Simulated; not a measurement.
# CHAlB (quartet): correlated methods under varied settings at a displaced geometry (v2)

Aim: run CHAlB (quartet) at one geometry under a spread of methods and options, and see what each costs and gives.

Method: the settings change from run to run; program: unnamed code, Gaussian basis.

21 further runs of the same task are left out: 11 that didn't finish, 10 set aside as unsound or not needed. Runs told in other sessions of the task aren't counted.

## Step 1: The geometry

The geometry is a PBE0/def2-TZVP stationary point (not a proven minimum) with its atoms shifted at random (size 0.100 Å).

4 atoms, charge 0, spin multiplicity 4.

Atoms are counted from 1 here; the program's logs count them from 0.

Bond lengths: Al1–C2 1.875 Å, Al1–B3 2.277 Å, C2–B3 1.447 Å, C2–H4 1.013 Å. Angles: C2–Al1–B3 39.3°, Al1–C2–B3 85.5°, Al1–C2–H4 134.4°, B3–C2–H4 136.2°, Al1–B3–C2 55.2°.

## Step 2: CCSD(T) on ROHF/cc-pVDZ

File in.yaml:

```yaml
crystal:
  periodic: [false, false, false]
  atoms:
    - {symbol: Al, position_ang: [0.057852, 0.020884, 0.915538]}
    - {symbol: C, position_ang: [-0.107022, 0.578112, -0.867367]}
    - {symbol: B, position_ang: [-0.030401, -0.829699, -1.195023]}
    - {symbol: H, position_ang: [0.052707, 1.451324, -1.354792]}
basis:
  gaussian: {orbitals: cc-pVDZ}
magnetization: {spin_polarized: false, initial_magnetization: 3}
correlation: {method: ccsd_t, electrons: outside_noble_gas, diis_vectors: 12}
output: {forces: true}
```

Command:

```bash
$ dft run in.yaml --threads 1 --pin off --events-out ev --progress --plain --max-ram 2393MiB
```

Standard output:

```text
Functional definition: HF
  name "HF"
  cite "Fock, Z. Phys. 61, 126 (1930) doi:10.1007/BF01340294"
  parent pbe
  exchange = exact_x
  correlation = 0
490 factors; integrals over basis functions are off by at most 1.0e-3 eV
mean field evaluation 1: about -8292.7343 eV, gradient 2.3e1 eV
mean field evaluation 2: about -8292.8508 eV, gradient 2.3e1 eV
mean field evaluation 4: about -8295.5587 eV, gradient 5.0e0 eV
mean field evaluation 8: about -8295.8934 eV, gradient 7.2e-1 eV
mean field evaluation 16: about -8295.9135 eV, gradient 1.4e-4 eV
mean field evaluation 32: about -8295.3482 eV, gradient 1.1e0 eV
mean field evaluation 64: about -8293.1628 eV, gradient 1.6e1 eV
mean field evaluation 96: about -8294.6683 eV, gradient 7.1e-1 eV
mean field evaluation 128: about -8294.7565 eV, gradient 1.7e0 eV
mean field evaluation 160: about -8294.1214 eV, gradient 9.2e-1 eV
mean field evaluation 192: about -8289.6100 eV, gradient 1.5e1 eV
mean field -8295.91346555 eV, -304.8691966867 hartree, gradient 3.1e-6 eV, S^2 3.750000; 3 other end points of the search recorded, 0 dependent functions left out
mean field evaluation 224: about -8295.8455 eV, gradient 1.7e0 eV
7 core orbitals not correlated: weight in the atoms' cores, before any rotation towards them, 1.000 or more for the frozen orbitals, at most 0.000 for the correlated occupied ones
reference -8295.91346555 eV, -304.8691966867 hartree; 7, 4 occupied and 37, 40 virtual orbitals, 490 factors
second order -6.15435558 eV of doubles, -0.06850369 eV of singles
cycle   1  -6.46132872 eV  change   -2.4e-1 eV  update   8.7e-2
cycle   2  -6.72212610 eV  change   -2.6e-1 eV  update   3.6e-2
cycle   3  -6.79966321 eV  change   -7.8e-2 eV  update   2.1e-2
cycle   4  -6.79886495 eV  change    8.0e-4 eV  update   8.9e-3
cycle   5  -6.80361982 eV  change   -4.8e-3 eV  update   4.9e-3
cycle   6  -6.80485081 eV  change   -1.2e-3 eV  update   2.5e-3
cycle   7  -6.80549138 eV  change   -6.4e-4 eV  update   1.5e-3
cycle   8  -6.80586215 eV  change   -3.7e-4 eV  update   9.5e-4
cycle   9  -6.80568731 eV  change    1.7e-4 eV  update   6.4e-4
cycle  10  -6.80580627 eV  change   -1.2e-4 eV  update   3.9e-4
cycle  11  -6.80579616 eV  change    1.0e-5 eV  update   2.3e-4
cycle  12  -6.80575902 eV  change    3.7e-5 eV  update   1.1e-4
cycle  13  -6.80576627 eV  change   -7.2e-6 eV  update   5.3e-5
cycle  14  -6.80577918 eV  change   -1.3e-5 eV  update   2.6e-5
cycle  15  -6.80577910 eV  change    8.3e-8 eV  update   1.1e-5
cycle  16  -6.80578112 eV  change   -2.0e-6 eV  update   4.5e-6
cycle  17  -6.80577821 eV  change    2.9e-6 eV  update   2.4e-6
cycle  18  -6.80577845 eV  change   -2.4e-7 eV  update   1.3e-6
cycle  19  -6.80577913 eV  change   -6.8e-7 eV  update   6.7e-7
perturbative correction -0.37874293 eV, -0.0139185461 hartree
the calculation of the forces begins
Total energy: -8303.09798761 eV, -305.1332230027 hartree
Atom 0 at     0.057852     0.020884     0.915538 Å, force     0.040098    -0.173693     0.853888 eV/Å
Atom 1 at    -0.107022     0.578112    -0.867367 Å, force    -0.510060    -2.985094     1.135529 eV/Å
Atom 2 at    -0.030401    -0.829699    -1.195023 Å, force    -0.043305    -0.131147    -0.150235 eV/Å
Atom 3 at     0.052707     1.451324    -1.354792 Å, force     0.513266     3.289934    -1.839182 eV/Å
Dipole moment:     0.039125     0.074071     0.358155 e Å
```

Run time: 7.5 s. Hardware: 1 thread of Intel Xeon at 2.60GHz, shared host.

From the report: correlation -7.1845 eV; T1 0.035; largest double amplitude 0.06.

## Step 3: HF (ROHF)/cc-pVDZ

in.yaml: that of step 2 with these lines changed.

```diff
@@ -10,3 +10,3 @@
 magnetization: {spin_polarized: false, initial_magnetization: 3}
-correlation: {method: ccsd_t, electrons: outside_noble_gas, diis_vectors: 12}
-output: {forces: true}
+hamiltonian: {xc: hf}
+output: {orbitals: {seedname: orbitals}}
```

Same command.

Standard output:

```text
Functional definition: HF
  name "HF"
  cite "Fock, Z. Phys. 61, 126 (1930) doi:10.1007/BF01340294"
  parent pbe
  exchange = exact_x
  correlation = 0
490 factors; integrals over basis functions are off by at most 1.0e-3 eV
mean field evaluation 1: about -8292.7343 eV, gradient 2.3e1 eV
mean field evaluation 2: about -8292.8508 eV, gradient 2.3e1 eV
mean field evaluation 4: about -8295.5587 eV, gradient 5.0e0 eV
mean field evaluation 8: about -8295.8934 eV, gradient 7.2e-1 eV
mean field evaluation 16: about -8295.9135 eV, gradient 1.5e-4 eV
mean field evaluation 32: about -8291.9620 eV, gradient 1.4e1 eV
mean field evaluation 64: about -8295.9116 eV, gradient 1.9e-1 eV
mean field -8295.91346555 eV, -304.8691966867 hartree, gradient 1.8e-5 eV, S^2 3.750000; 1 other end points of the search recorded, 0 dependent functions left out
reference -8295.91346555 eV, -304.8691966867 hartree; 14, 11 occupied and 37, 40 virtual orbitals, 490 factors
Total energy: -8295.91346555 eV, -304.8691966867 hartree
```

It took 0.75 s on 1 thread of Intel Xeon at 2.60GHz, shared host.

## Step 4: MP2 on ROHF/cc-pVDZ

in.yaml: that of step 3 with these lines changed.

```diff
@@ -8,5 +8,5 @@
 basis:
-  gaussian: {orbitals: cc-pVDZ}
+  gaussian: {orbitals: cc-pVDZ, fitting: {mean_field: def2-universal-jkfit}}
 magnetization: {spin_polarized: false, initial_magnetization: 3}
-hamiltonian: {xc: hf}
-output: {orbitals: {seedname: orbitals}}
+correlation: {method: mp2, electrons: all}
+scf: {lower_state_search: light}
```

Launched as before.

Standard output:

```text
Functional definition: HF
  name "HF"
  cite "Fock, Z. Phys. 61, 126 (1930) doi:10.1007/BF01340294"
  parent pbe
  exchange = exact_x
  correlation = 0
296 factors; integrals over basis functions are off by at most 1.9e-1 eV
mean field evaluation 1: about -8292.8368 eV, gradient 2.3e1 eV
mean field evaluation 2: about -8293.9344 eV, gradient 1.9e1 eV
mean field evaluation 4: about -8295.8408 eV, gradient 1.5e0 eV
mean field evaluation 8: about -8295.9126 eV, gradient 1.0e-2 eV
mean field evaluation 16: about -8294.5554 eV, gradient 1.5e0 eV
mean field -8295.91258430 eV, -304.8691643016 hartree, gradient 7.8e-6 eV, S^2 3.750000; 3 other end points of the search recorded, 0 dependent functions left out
mean field evaluation 32: about -8295.6655 eV, gradient 3.5e0 eV
mean field evaluation 64: about -8295.5255 eV, gradient 1.1e0 eV
reference -8295.91258430 eV, -304.8691643016 hartree; 14, 11 occupied and 37, 40 virtual orbitals, 296 factors
second order -6.40960009 eV of doubles, -0.06905552 eV of singles
Total energy: -8302.39123991 eV, -305.1072505038 hartree
```

It took 1.2 s on 1 thread of Intel Xeon at 2.60GHz, shared host.

## Step 5: CCSDT on UHF/STO-3G

File in.yaml:

```yaml
crystal:
  periodic: [false, false, false]
  atoms:
    - {symbol: Al, position_ang: [0.057852, 0.020884, 0.915538]}
    - {symbol: C, position_ang: [-0.107022, 0.578112, -0.867367]}
    - {symbol: B, position_ang: [-0.030401, -0.829699, -1.195023]}
    - {symbol: H, position_ang: [0.052707, 1.451324, -1.354792]}
basis:
  gaussian: {orbitals: STO-3G}
magnetization: {spin_polarized: true, initial_magnetization: 3}
correlation: {method: ccsdt, electrons: outside_noble_gas}
```

The command is unchanged.

Standard output:

```text
Functional definition: HF
  name "HF"
  cite "Fock, Z. Phys. 61, 126 (1930) doi:10.1007/BF01340294"
  parent pbe
  exchange = exact_x
  correlation = 0
354 factors; integrals over basis functions are off by at most 3.2e-8 eV
mean field evaluation 1: about -8190.3297 eV, gradient 1.1e1 eV
mean field evaluation 2: about -8190.3710 eV, gradient 1.1e1 eV
mean field evaluation 4: about -8192.1587 eV, gradient 2.9e0 eV
mean field evaluation 8: about -8192.9709 eV, gradient 8.2e-1 eV
mean field evaluation 16: about -8193.0185 eV, gradient 3.6e-1 eV
mean field evaluation 32: about -8192.9469 eV, gradient 7.8e-1 eV
mean field evaluation 64: about -8193.1170 eV, gradient 8.2e-1 eV
mean field evaluation 96: about -8192.3729 eV, gradient 4.9e0 eV
mean field evaluation 128: about -8192.8592 eV, gradient 2.8e-1 eV
mean field evaluation 160: about -8192.8115 eV, gradient 3.1e-1 eV
mean field evaluation 192: about -8192.9779 eV, gradient 2.2e0 eV
mean field evaluation 224: about -8191.6345 eV, gradient 5.3e-2 eV
mean field evaluation 256: about -8191.0266 eV, gradient 8.4e-4 eV
mean field evaluation 288: about -8190.2111 eV, gradient 1.7e0 eV
mean field evaluation 320: about -8190.0148 eV, gradient 2.4e-2 eV
mean field evaluation 352: about -8190.0142 eV, gradient 3.2e-2 eV
mean field evaluation 384: about -8192.7952 eV, gradient 8.5e-1 eV
mean field -8193.13774779 eV, -301.0922587229 hartree, gradient 1.6e-6 eV, S^2 3.909632; 9 other end points of the search recorded, 0 dependent functions left out
determinant -8193.13774779 eV, -301.0922587229 hartree, with singles and doubles -8197.02918386 eV, -301.2352663609 hartree
determinant -8191.63458251 eV, -301.0370184177 hartree, with singles and doubles -8195.11424873 eV, -301.1648937929 hartree
determinant -8191.24092714 eV, -301.0225518499 hartree, with singles and doubles -8193.89575376 eV, -301.1201149285 hartree
determinant -8191.02664931 eV, -301.0146772850 hartree, with singles and doubles -8194.38304485 eV, -301.1380225459 hartree
7 core orbitals not correlated: weight in the atoms' cores, before any rotation towards them, 1.000 or more for the frozen orbitals, at most 0.000 for the correlated occupied ones
reference -8193.13774779 eV, -301.0922587229 hartree; 7, 4 occupied and 6, 9 virtual orbitals, 354 factors
second order -2.94190229 eV of doubles, -0.00000000 eV of singles
cycle   1  -3.37349868 eV  change   -4.3e-1 eV  update   1.0e-1
cycle   2  -3.74620263 eV  change   -3.7e-1 eV  update   5.5e-2
cycle   3  -3.99255826 eV  change   -2.5e-1 eV  update   3.7e-2
cycle   4  -4.03265837 eV  change   -4.0e-2 eV  update   1.9e-2
cycle   5  -4.06380888 eV  change   -3.1e-2 eV  update   1.1e-2
cycle   6  -4.08346766 eV  change   -2.0e-2 eV  update   6.4e-3
cycle   7  -4.08224789 eV  change    1.2e-3 eV  update   3.5e-3
cycle   8  -4.08650839 eV  change   -4.3e-3 eV  update   2.1e-3
cycle   9  -4.08994074 eV  change   -3.4e-3 eV  update   1.2e-3
cycle  10  -4.08883200 eV  change    1.1e-3 eV  update   8.1e-4
cycle  11  -4.08931377 eV  change   -4.8e-4 eV  update   5.5e-4
cycle  12  -4.08915534 eV  change    1.6e-4 eV  update   3.5e-4
cycle  13  -4.08936773 eV  change   -2.1e-4 eV  update   2.2e-4
cycle  14  -4.08954259 eV  change   -1.7e-4 eV  update   1.4e-4
cycle  15  -4.08943993 eV  change    1.0e-4 eV  update   1.0e-4
cycle  16  -4.08939629 eV  change    4.4e-5 eV  update   6.5e-5
cycle  17  -4.08941460 eV  change   -1.8e-5 eV  update   4.3e-5
cycle  18  -4.08942118 eV  change   -6.6e-6 eV  update   2.8e-5
cycle  19  -4.08942047 eV  change    7.1e-7 eV  update   1.9e-5
cycle  20  -4.08939400 eV  change    2.6e-5 eV  update   1.2e-5
cycle  21  -4.08938321 eV  change    1.1e-5 eV  update   6.5e-6
cycle  22  -4.08938256 eV  change    6.5e-7 eV  update   3.8e-6
cycle  23  -4.08938175 eV  change    8.1e-7 eV  update   2.5e-6
cycle  24  -4.08938202 eV  change   -2.7e-7 eV  update   1.4e-6
cycle  25  -4.08938143 eV  change    5.9e-7 eV  update   8.6e-7
cycle  26  -4.08938024 eV  change    1.2e-6 eV  update   5.7e-7
cycle  27  -4.08937978 eV  change    4.6e-7 eV  update   3.7e-7
Total energy: -8197.22712757 eV, -301.2425406581 hartree
```

It took 2.2 s on 1 thread of Intel Xeon at 2.60GHz, shared host.

From the report: ⟨S²⟩ of the determinant 3.910 (pure quartet: 3.75); correlation -4.0894 eV; T1 0.042; largest double amplitude 0.13.

## Step 6: HF (UHF)/def2-SVP

in.yaml: that of step 5 with these lines changed.

```diff
@@ -8,4 +8,5 @@
 basis:
-  gaussian: {orbitals: STO-3G}
+  gaussian: {orbitals: def2-SVP}
 magnetization: {spin_polarized: true, initial_magnetization: 3}
-correlation: {method: ccsdt, electrons: outside_noble_gas}
+hamiltonian: {xc: hf}
+output: {forces: true, orbitals: {seedname: orbitals}}
```

Same command.

Standard output:

```text
Functional definition: HF
  name "HF"
  cite "Fock, Z. Phys. 61, 126 (1930) doi:10.1007/BF01340294"
  parent pbe
  exchange = exact_x
  correlation = 0
501 factors; integrals over basis functions are off by at most 9.8e-4 eV
mean field evaluation 1: about -8288.7702 eV, gradient 2.1e1 eV
mean field evaluation 2: about -8288.8239 eV, gradient 2.1e1 eV
mean field evaluation 4: about -8292.0675 eV, gradient 3.4e0 eV
mean field evaluation 8: about -8292.3996 eV, gradient 6.7e-1 eV
mean field evaluation 16: about -8292.4724 eV, gradient 3.3e-5 eV
mean field evaluation 32: about -8292.4685 eV, gradient 1.8e-1 eV
mean field evaluation 64: about -8288.3787 eV, gradient 3.5e0 eV
mean field evaluation 96: about -8290.5269 eV, gradient 3.6e0 eV
mean field evaluation 128: about -8288.9611 eV, gradient 8.3e0 eV
mean field -8292.47236741 eV, -304.7427386628 hartree, gradient 2.2e-5 eV, S^2 3.843986; 1 other end points of the search recorded, 0 dependent functions left out
the calculation of the forces begins
reference -8292.47236741 eV, -304.7427386628 hartree; 14, 11 occupied and 37, 40 virtual orbitals, 501 factors
Total energy: -8292.47236741 eV, -304.7427386628 hartree
Atom 0 at     0.057852     0.020884     0.915538 Å, force    -0.090429     0.058300    -0.019373 eV/Å
Atom 1 at    -0.107022     0.578112    -0.867367 Å, force    -0.052219    -4.037014     1.529982 eV/Å
Atom 2 at    -0.030401    -0.829699    -1.195023 Å, force    -0.162429     1.199331     0.147074 eV/Å
Atom 3 at     0.052707     1.451324    -1.354792 Å, force     0.305077     2.779383    -1.657684 eV/Å
Dipole moment:     0.078919    -0.008638     0.501900 e Å
```

It took 1.2 s on 1 thread of Intel Xeon at 2.60GHz, shared host.

From the report: ⟨S²⟩ of the determinant 3.844 (pure quartet: 3.75).

(Part 1 of 2 ends here.)
